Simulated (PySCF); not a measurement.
# BC (quartet) at other levels of theory, part 3 of 3

PySCF 2.14.0; each run moves one setting of the base script, with the edits that it forces. The steps go on from the part before.

## Step 5: SCF alone

Run 3 changes step after the SCF: analyze → none.

input.py reads:

```python
from pyscf import gto, scf

mol = gto.M(
    atom='B 0 0 0; C 0 0 1.601',
    basis='cc-pvdz',
    charge=0,
    spin=3,
    symmetry=True,
    verbose=4,
)
mf = scf.ROHF(mol)
mf = mf.density_fit(auxbasis='def2-universal-jkfit')
mf.kernel()
mf.dip_moment()
print('orbital energies (hartree):', mf.mo_energy[..., max(0, mol.nelec[1]-3):mol.nelec[0]+3].round(4))
```

Launch:

```console
> OMP_NUM_THREADS=1 python input.py
```

The program printed:

```text
[... 49 set-up lines left out, the same as in an earlier log ...]
init E= -62.0541765241496
HOMO (A1) = -0.0970483620763209  LUMO (E1y) = 0.112737941223678
cycle= 1 E= -62.2766635778083  delta_E= -0.222  |g|= 0.185  |ddm|= 1.04
HOMO (E1y) = -0.23765391756198  LUMO (E1y) = 0.0986090539244087
cycle= 2 E= -62.3011533284887  delta_E= -0.0245  |g|= 0.116  |ddm|= 0.339
HOMO (E1y) = -0.176476484352121  LUMO (E1y) = 0.115537462973483
cycle= 3 E= -62.3067904164101  delta_E= -0.00564  |g|= 0.0371  |ddm|= 0.135
HOMO (E1y) = -0.176229374748336  LUMO (E1y) = 0.125089699396687
cycle= 4 E= -62.307946902286  delta_E= -0.00116  |g|= 0.0219  |ddm|= 0.0582
HOMO (E1y) = -0.173722585135034  LUMO (E1y) = 0.122278247983564
cycle= 5 E= -62.3083611150384  delta_E= -0.000414  |g|= 0.00512  |ddm|= 0.0351
HOMO (E1y) = -0.173220384302717  LUMO (E1y) = 0.121318890153256
cycle= 6 E= -62.3084932567271  delta_E= -0.000132  |g|= 0.0046  |ddm|= 0.0161
HOMO (E1y) = -0.173139556341141  LUMO (E1y) = 0.121156034188242
cycle= 7 E= -62.3085665238506  delta_E= -7.33e-05  |g|= 0.00498  |ddm|= 0.00852
HOMO (E1y) = -0.172267229326582  LUMO (E1y) = 0.122561931609294
cycle= 8 E= -62.3080743672239  delta_E= 0.000492  |g|= 0.00226  |ddm|= 0.0878
HOMO (E1y) = -0.171486893584729  LUMO (E1y) = 0.122824183221618
cycle= 9 E= -62.3080314450673  delta_E= 4.29e-05  |g|= 0.00222  |ddm|= 0.027
HOMO (E1y) = -0.171162912747198  LUMO (E1y) = 0.123026521789019
cycle= 10 E= -62.308034547087  delta_E= -3.1e-06  |g|= 0.000507  |ddm|= 0.00881
HOMO (E1y) = -0.170880940219547  LUMO (E1y) = 0.12302980320303
cycle= 11 E= -62.3080349953623  delta_E= -4.48e-07  |g|= 0.000129  |ddm|= 0.00217
HOMO (E1y) = -0.170941005694654  LUMO (E1y) = 0.123005034337188
cycle= 12 E= -62.3080350158441  delta_E= -2.05e-08  |g|= 2.96e-05  |ddm|= 0.000465
HOMO (E1y) = -0.170942411691937  LUMO (E1y) = 0.123015557183739
cycle= 13 E= -62.3080350151642  delta_E= 6.8e-10  |g|= 1.77e-05  |ddm|= 0.00013
HOMO (E1y) = -0.170939517297637  LUMO (E1y) = 0.123013184708168
Extra cycle  E= -62.308035015553  delta_E= -3.89e-10  |g|= 6.97e-06  |ddm|= 2.08e-05
converged SCF energy = -62.308035015553
Dipole moment(X, Y, Z, Debye):  0.00000,  0.00000, -1.64758
orbital energies (hartree): [-7.7243 -0.836  -0.4634 -0.2035 -0.1709 -0.1709  0.123   0.123   0.2506]
```

It took 0.94 s on 1 thread of Arm Neoverse N1, shared host.

Result: E(SCF) = -62.308035 Eh (no change), 13 cycles, μ = 1.65 D.

## Step 6: Scan (ROKS)

Run 4 changes functional: none (Hartree–Fock) → scan; SCF type: ROHF → ROKS.

input.py reads:

```python
from pyscf import gto, dft

mol = gto.M(
    atom='B 0 0 0; C 0 0 1.601',
    basis='cc-pvdz',
    charge=0,
    spin=3,
    symmetry=True,
    verbose=4,
)
mf = dft.ROKS(mol, xc='scan')
mf = mf.density_fit(auxbasis='def2-universal-jkfit')
mf.kernel()
mf.analyze()
print('orbital energies (hartree):', mf.mo_energy[..., max(0, mol.nelec[1]-3):mol.nelec[0]+3].round(4))
```

Launch:

```console
> OMP_NUM_THREADS=1 python input.py
```

The program printed:

```text
[... 30 set-up lines left out, the same as in an earlier log ...]
******** <class 'pyscf.df.df_jk.DFSymAdaptedROKS'> ********
method = DFSymAdaptedROKS
[... 12 set-up lines left out, the same as in an earlier log ...]
XC library pyscf.dft.libxc version 7.0.0
    S. Lehtola, C. Steigemann, M. J.T. Oliveira, and M. A.L. Marques.,  SoftwareX 7, 1–5 (2018)
XC functionals = scan
    J. Sun, A. Ruzsinszky, and J. P. Perdew.,  Phys. Rev. Lett. 115, 036402 (2015)
    J. Sun, A. Ruzsinszky, and J. P. Perdew.,  Phys. Rev. Lett. 115, 036402 (2015)
radial grids:
    Treutler-Ahlrichs [JCP 102, 346 (1995); DOI:10.1063/1.469408] (M4) radial grids
[... 1 set-up line left out, the same as in an earlier log ...]
becke partition: Becke, JCP 88, 2547 (1988); DOI:10.1063/1.454033
pruning grids: <function nwchem_prune>
grids dens level: 3
symmetrized grids: True
atomic radii adjust function: <function treutler_atomic_radii_adjust>
small_rho_cutoff = 0
[... 3 set-up lines left out, the same as in an earlier log ...]
tot grids = 28168
init E= -62.5852418303357
HOMO (A1) = -0.198474354284633  LUMO (E1y) = -0.0321826456283993
cycle= 1 E= -62.6296178313056  delta_E= -0.0444  |g|= 0.0649  |ddm|= 1.07
HOMO (A1) = -0.225074131928091  LUMO (E1y) = -0.0542937490835184
cycle= 2 E= -62.6267424773684  delta_E= 0.00288  |g|= 0.0941  |ddm|= 0.206
HOMO (A1) = -0.21444586659224  LUMO (E1y) = -0.0464837065376956
cycle= 3 E= -62.6293073419243  delta_E= -0.00256  |g|= 0.0809  |ddm|= 0.165
HOMO (A1) = -0.2074593444555  LUMO (E1y) = -0.0403488644793476
cycle= 4 E= -62.6330628002829  delta_E= -0.00376  |g|= 0.0112  |ddm|= 0.0624
HOMO (A1) = -0.206481007931101  LUMO (E1y) = -0.0408438692234874
cycle= 5 E= -62.6331101047822  delta_E= -4.73e-05  |g|= 0.00587  |ddm|= 0.00746
HOMO (A1) = -0.206507517526508  LUMO (E1y) = -0.0407206010798645
cycle= 6 E= -62.6331331840538  delta_E= -2.31e-05  |g|= 0.000864  |ddm|= 0.00523
HOMO (A1) = -0.206483666928702  LUMO (E1y) = -0.0406545767920796
cycle= 7 E= -62.6331344061626  delta_E= -1.22e-06  |g|= 0.000585  |ddm|= 0.0022
HOMO (A1) = -0.206508900876409  LUMO (E1y) = -0.0405263842843409
cycle= 8 E= -62.6331351472955  delta_E= -7.41e-07  |g|= 0.000106  |ddm|= 0.00278
HOMO (A1) = -0.206504053006197  LUMO (E1y) = -0.0404994565187837
cycle= 9 E= -62.6331351640356  delta_E= -1.67e-08  |g|= 1.38e-05  |ddm|= 0.000464
HOMO (A1) = -0.206504701404089  LUMO (E1y) = -0.0405025681544265
cycle= 10 E= -62.63313516419  delta_E= -1.54e-10  |g|= 6.65e-07  |ddm|= 2.92e-05
HOMO (A1) = -0.206504777157764  LUMO (E1y) = -0.0405024256088009
Extra cycle  E= -62.6331351641903  delta_E= -3.55e-13  |g|= 5.01e-07  |ddm|= 1.45e-06
converged SCF energy = -62.6331351641903
**** SCF Summaries ****
Total Energy =                         -62.633135164190342
Nuclear Repulsion Energy =               9.915875282698314
One-electron Energy =                 -102.690148640941160
Two-electron Energy =                   30.141138194052502
Two-electron Coulomb Energy =           39.318118606280564
DFT Exchange-Correlation Energy =       -9.176980412228064
Wave-function symmetry = Coov
occupancy for each irrep:     A1  E1x  E1y  E2x  E2y
double occ                     4    0    0    0    0
single occ                     1    1    1    0    0
**** MO energy ****
                          Roothaan           | alpha              | beta
MO #1   (A1  #1 ) energy= -10.1338739320873  | -10.1486678946294  | -10.1190799695465  occ= 2
MO #2   (A1  #2 ) energy= -6.73606559667102  | -6.74260508479493  | -6.72952610864487  occ= 2
MO #3   (A1  #3 ) energy= -0.600659643135041 | -0.655432506791851 | -0.545886779456645 occ= 2
MO #4   (A1  #4 ) energy= -0.316731571258892 | -0.362987977506559 | -0.270475127806789 occ= 2
MO #5   (E1x #1 ) energy= -0.21870935415945  | -0.273916536788814 | -0.163502180351725 occ= 1
MO #6   (E1y #1 ) energy= -0.21870935415945  | -0.273916536788814 | -0.163502180351725 occ= 1
MO #7   (A1  #5 ) energy= -0.206504777157764 | -0.261711677842082 | -0.151297911114107 occ= 1
MO #8   (E1x #2 ) energy= -0.0405024256088009 | -0.0870349348056494 | 0.00603009318759469 occ= 0
MO #9   (E1y #2 ) energy= -0.0405024256088009 | -0.0870349348056492 | 0.00603009318759482 occ= 0
MO #10  (A1  #6 ) energy= 0.160931159606879  | 0.128245496841267  | 0.193616823286961  occ= 0
MO #11  (E1x #3 ) energy= 0.316338664629502  | 0.281181718088763  | 0.351495610955093  occ= 0
MO #12  (E1y #3 ) energy= 0.316338664629502  | 0.28118171808876   | 0.35149561095509   occ= 0
MO #13  (A1  #7 ) energy= 0.353829777786999  | 0.304485805382487  | 0.403173751453866  occ= 0
MO #14  (A1  #8 ) energy= 0.384089359608934  | 0.346764250460626  | 0.421414467347685  occ= 0
MO #15  (A1  #9 ) energy= 0.487831415993805  | 0.462801410058257  | 0.512861421924774  occ= 0
MO #16  (E1x #4 ) energy= 0.5599650564184    | 0.518116163342813  | 0.601813950394126  occ= 0
MO #17  (E1y #4 ) energy= 0.5599650564184    | 0.518116163342813  | 0.601813950394125  occ= 0
MO #18  (E2x #1 ) energy= 0.681485238383592  | 0.639435557850707  | 0.723534918916477  occ= 0
MO #19  (E2y #1 ) energy= 0.681485238383592  | 0.639490642932725  | 0.723235112192224  occ= 0
MO #20  (E1x #5 ) energy= 0.741003451258748  | 0.691860080101826  | 0.790146821641634  occ= 0
MO #21  (E1y #5 ) energy= 0.741003451258748  | 0.691860080101827  | 0.790146821641635  occ= 0
MO #22  (A1  #10) energy= 0.936724087268827  | 0.894276088032016  | 0.979172087030977  occ= 0
MO #23  (A1  #11) energy= 1.14404135239576   | 1.09358624484965   | 1.19449645635274   occ= 0
MO #24  (E2x #2 ) energy= 1.21317733591193   | 1.15949248735581   | 1.26686218446805   occ= 0
MO #25  (E2y #2 ) energy= 1.21317733591193   | 1.15945824125424   | 1.2664671965988    occ= 0
MO #26  (E1x #6 ) energy= 1.50925099507872   | 1.46962378253035   | 1.54887820693824   occ= 0
MO #27  (E1y #6 ) energy= 1.50925099507872   | 1.46962378253035   | 1.54887820693823   occ= 0
MO #28  (A1  #12) energy= 1.75685408339304   | 1.72815067388942   | 1.78555749271145   occ= 0
 ** Mulliken pop on meta-lowdin orthogonal AOs  **
 ** Mulliken pop  **
pop of  0 B 1s            1.99983
pop of  0 B 2s            1.43733
pop of  0 B 3s            0.00701
pop of  0 B 2px           0.34943
pop of  0 B 2py           0.34943
pop of  0 B 2pz           0.74750
pop of  0 B 3px           0.00008
pop of  0 B 3py           0.00008
pop of  0 B 3pz           0.01174
pop of  0 B 3dxy          0.00000
pop of  0 B 3dyz          0.00167
pop of  0 B 3dz^2         0.00294
pop of  0 B 3dxz          0.00167
pop of  0 B 3dx2-y2       0.00000
pop of  1 C 1s            1.99992
pop of  1 C 2s            1.66706
pop of  1 C 3s            0.00776
pop of  1 C 2px           0.64717
pop of  1 C 2py           0.64717
pop of  1 C 2pz           1.11329
pop of  1 C 3px           0.00032
pop of  1 C 3py           0.00032
pop of  1 C 3pz           0.00153
pop of  1 C 3dxy          0.00000
pop of  1 C 3dyz          0.00133
pop of  1 C 3dz^2         0.00408
pop of  1 C 3dxz          0.00133
pop of  1 C 3dx2-y2       0.00000
 ** Mulliken atomic charges  **
charge of    0B =      0.09130
charge of    1C =     -0.09130
Dipole moment(X, Y, Z, Debye):  0.00000,  0.00000, -1.11486
orbital energies (hartree): [-6.7361 -0.6007 -0.3167 -0.2187 -0.2187 -0.2065 -0.0405 -0.0405  0.1609]
```

Wall time 3.1 s (1 thread of Arm Neoverse N1, shared host); peak memory 0.16 GiB.

Outcome: E(SCF) = -62.633135 Eh, 10 cycles, μ = 1.11 D.

## Step 7: Comparison

This closing draws on all 3 parts.

| run | E(SCF) (hartree) | from base (eV) | cycles | SCF dipole (D) | after the SCF |
| --- | --- | --- | --- | --- | --- |
| base | -62.308035 | 0 | 13 | 1.65 | n/a |
| CCSD(T) | -62.308035 | 0.0000 | 13 | 1.65 | CCSD(T) correlation -5.060 eV, core frozen |
| geometry optimisation | -62.308035 | 0.0000 | 13 | n/a | bond 1.513 Å, -0.123 eV |
| SCF alone | -62.308035 | 0.0000 | 13 | 1.65 | n/a |
| scan (ROKS) | -62.633135 | not comparable | 10 | 1.11 | n/a |

SCF columns refer to the geometry typed in the script.

Wall time on 1 thread of Arm Neoverse N1, shared host, start-up included: base 1.2 s; CCSD(T) 4.6 s; geometry optimisation 2.3 s; SCF alone 0.94 s; scan (ROKS) 3.1 s.

**Reading.** Total energies of different functionals can't be compared with each other; differences within one functional can. The dearest run is “CCSD(T)”, at 4.6 s against 1.2 s.
